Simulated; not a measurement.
**H2 (singlet): correlated methods under varied settings**

Aim: run H2 (singlet) at one geometry under a spread of methods and options, and see what each costs and gives.

Program: an electronic-structure code, Gaussian basis. Level of theory: the settings change from run to run. These are calculated values, not measurements.

12 further runs of the same task are left out: 3 that didn't finish, 9 set aside as unsound or not needed.

### Step 1. What is computed

The geometry is an MP2(full)/6-31G* stationary point (not a proven minimum).

2 atoms, charge 0, spin multiplicity 1.

Atoms are counted from 1 here; the program's logs count them from 0.

Bond lengths: H1–H2 0.737 Å.

### Step 2. BCCD(T) on UHF/6-31G*

Contents of in.yaml:

```yaml
crystal:
  periodic: [false, false, false]
  atoms:
    - {symbol: H, position_ang: [0.000000, 0.000000, 0.000000]}
    - {symbol: H, position_ang: [0.000000, 0.000000, 0.737166]}
basis:
  gaussian: {orbitals: "6-31G*"}
magnetization: {spin_polarized: true, initial_magnetization: 0}
correlation: {method: bccd_t, electrons: all}
accuracy: high
output: {forces: true}
```

Started as:

```console
dft run in.yaml --threads 1 --pin off --events-out ev --progress --plain --max-ram 2393MiB
```

The log of the run, shortened:

```text
Functional definition: HF
  name "HF"
  cite "Fock, Z. Phys. 61, 126 (1930) doi:10.1007/BF01340294"
  parent pbe
[...]
74 factors; integrals over basis functions are off by at most 6.0e-9 eV
[...]
mean field -30.66152453 eV, -1.1267902434 hartree, gradient 1.6e-9 eV, S^2 0.000000; 1 other end points of the search recorded, 0 dependent functions left out
reference -30.66152453 eV, -1.1267902434 hartree; 1, 1 occupied and 3, 3 virtual orbitals, 74 factors
second order -0.47213161 eV of doubles, -0.00000000 eV of singles
cycle   1  -0.61047507 eV  change   -1.4e-1 eV  update   2.6e-2
[...]
cycle  18  -0.67629888 eV  change   1.1e-12 eV  update  6.0e-12
perturbative correction 0.00000000 eV, 0.0000000000 hartree
[...]
Total energy: -31.33782341 eV, -1.1516437688 hartree
Atom 0 at     0.000000     0.000000     0.000000 Å, force    -0.000000    -0.000000    -0.329144 eV/Å
Atom 1 at     0.000000     0.000000     0.737166 Å, force     0.000000    -0.000000     0.329144 eV/Å
Dipole moment:     0.000000     0.000000     0.000000 e Å
```

Run time: 0.12 s. Hardware: 1 thread of Intel Xeon 6975P-C, shared host.

From the report: ⟨S²⟩ of the determinant 0.000 (pure singlet: 0.00); correlation -0.6763 eV; largest double amplitude 0.08.

### Step 3. NEVPT2(2,2)/cc-pVTZ-DK

Contents of in.yaml:

```yaml
crystal:
  periodic: [false, false, false]
  atoms:
    - {symbol: H, position_ang: [0.000000, 0.000000, 0.000000]}
    - {symbol: H, position_ang: [0.000000, 0.000000, 0.737166]}
basis:
  gaussian: {orbitals: cc-pVTZ-DK, fitting: {mean_field: def2-universal-jkfit}}
correlation: {method: sc_nevpt2, electrons: all, active_space: {window: {electrons: 2, orbitals: 2}}}
```

The command is unchanged.

The log of the run:

```text
Functional definition: HF
  name "HF"
  cite "Fock, Z. Phys. 61, 126 (1930) doi:10.1007/BF01340294"
  parent pbe
  exchange = exact_x
  correlation = 0
36 factors; integrals over basis functions are off by at most 1.1e0 eV
mean field evaluation 1: about -30.7505 eV, gradient 3.7e0 eV
mean field evaluation 2: about -30.8271 eV, gradient 7.4e-1 eV
mean field evaluation 4: about -30.8305 eV, gradient 1.7e-5 eV
mean field -30.83048691 eV, -1.1329994964 hartree, gradient 1.7e-6 eV, S^2 0.000000; 0 other end points of the search recorded, 0 dependent functions left out
reference -30.83048691 eV, -1.1329994964 hartree; 1, 1 occupied and 27, 27 virtual orbitals, 36 factors
state -31.33022955 eV, -1.1513646995 hartree
state -31.33022955 eV, -1.1513646995 hartree; corrected -31.71480537 eV, -1.1654976002 hartree
Total energy: -31.71480537 eV, -1.1654976002 hartree
Relativity: scalar
```

Run time: 0.06 s. Hardware: 1 thread of Intel Xeon 6975P-C, shared host.

From the report: 2 determinants; active occupations 1.98, 0.02.

### Step 4. CCSD on UHF/STO-3G

Contents of in.yaml:

```yaml
crystal:
  periodic: [false, false, false]
  atoms:
    - {symbol: H, position_ang: [0.000000, 0.000000, 0.000000]}
    - {symbol: H, position_ang: [0.000000, 0.000000, 0.737166]}
basis:
  gaussian: {orbitals: STO-3G}
magnetization: {spin_polarized: true, initial_magnetization: 0}
correlation: {method: ccsd, electrons: valence}
output: {forces: true}
```

Same command.

The log of the run, shortened:

```text
Functional definition: HF
  name "HF"
  cite "Fock, Z. Phys. 61, 126 (1930) doi:10.1007/BF01340294"
  parent pbe
[...]
19 factors; integrals over basis functions are off by at most 4.7e-7 eV
[...]
mean field -30.39241248 eV, -1.1169005578 hartree, gradient 0.0e0 eV, S^2 0.000000; 1 other end points of the search recorded, 0 dependent functions left out
reference -30.39241248 eV, -1.1169005578 hartree; 1, 1 occupied and 1, 1 virtual orbitals, 19 factors
second order -0.35571014 eV of doubles, 0.00000000 eV of singles
cycle   1  -0.48453578 eV  change   -1.3e-1 eV  update   2.6e-2
[...]
cycle   4  -0.55513964 eV  change   -1.3e-6 eV  update   1.7e-7
[...]
Total energy: -30.94755212 eV, -1.1373015634 hartree
Atom 0 at     0.000000     0.000000     0.000000 Å, force    -0.000000    -0.000000     0.105887 eV/Å
Atom 1 at     0.000000     0.000000     0.737166 Å, force    -0.000000    -0.000000    -0.105887 eV/Å
Dipole moment:     0.000000     0.000000    -0.000000 e Å
```

Run time: 0.09 s. Hardware: 1 thread of Intel Xeon 6975P-C, shared host.

From the report: ⟨S²⟩ of the determinant 0.000 (pure singlet: 0.00); correlation -0.5551 eV; T1 0.000; largest double amplitude 0.11.

### Step 5. NEVPT2(2,6)/cc-pVTZ

Contents of in.yaml:

```yaml
crystal:
  periodic: [false, false, false]
  atoms:
    - {symbol: H, position_ang: [0.000000, 0.000000, 0.000000]}
    - {symbol: H, position_ang: [0.000000, 0.000000, 0.737166]}
basis:
  gaussian: {orbitals: cc-pVTZ}
correlation: {method: sc_nevpt2, electrons: valence, active_space: {window: {electrons: 2, orbitals: 6}}}
accuracy: high
output: {forces: true}
```

The command is unchanged.

The log of the run, shortened:

```text
Functional definition: HF
  name "HF"
  cite "Fock, Z. Phys. 61, 126 (1930) doi:10.1007/BF01340294"
  parent pbe
[...]
313 factors; integrals over basis functions are off by at most 3.0e-9 eV
[...]
mean field -30.83007479 eV, -1.1329843512 hartree, gradient 1.5e-9 eV, S^2 0.000000; 0 other end points of the search recorded, 0 dependent functions left out
reference -30.83007479 eV, -1.1329843512 hartree; 1, 1 occupied and 27, 27 virtual orbitals, 313 factors
state -31.82360466 eV, -1.1694959003 hartree
state -31.82360466 eV, -1.1694959003 hartree; corrected -31.88503958 eV, -1.1717535920 hartree
[...]
Total energy: -31.88503958 eV, -1.1717535920 hartree
Atom 0 at     0.000000     0.000000     0.000000 Å, force     0.000000     0.000000    -0.210191 eV/Å
Atom 1 at     0.000000     0.000000     0.737166 Å, force    -0.000000    -0.000000     0.210191 eV/Å
Dipole moment:     0.000000     0.000000     0.000000 e Å
```

It took 0.36 s on 1 thread of Intel Xeon 6975P-C, shared host.

From the report: 12 determinants; active occupations 1.96, 0.02, 0.01, 0.00, 0.00, 0.00.

### Step 6. All runs side by side

| level | correlated | functions | energy (eV) | time |
| --- | --- | --- | --- | --- |
| BCCD(T) on UHF/6-31G* | all | 4 | -31.3378 | 0.12 s |
| NEVPT2(2,2)/cc-pVTZ-DK | all | 28 | -31.7148 | 0.06 s |
| CCSD on UHF/STO-3G | valence | 2 | -30.9476 | 0.09 s |
| NEVPT2(2,6)/cc-pVTZ | valence | 28 | -31.8850 | 0.36 s |

### Step 7. Outcome

| quantity | value |
| --- | --- |
| runs | 4 |
| quickest | NEVPT2(2,2)/cc-pVTZ-DK, 0.06 s |
| slowest | NEVPT2(2,6)/cc-pVTZ, 0.36 s |

Total energies in different bases, with other cores or another treatment of relativity can't be set against each other. NEVPT2(2,6)/cc-pVTZ took 6 times as long as NEVPT2(2,2)/cc-pVTZ-DK; the jobs differ in more than the method.
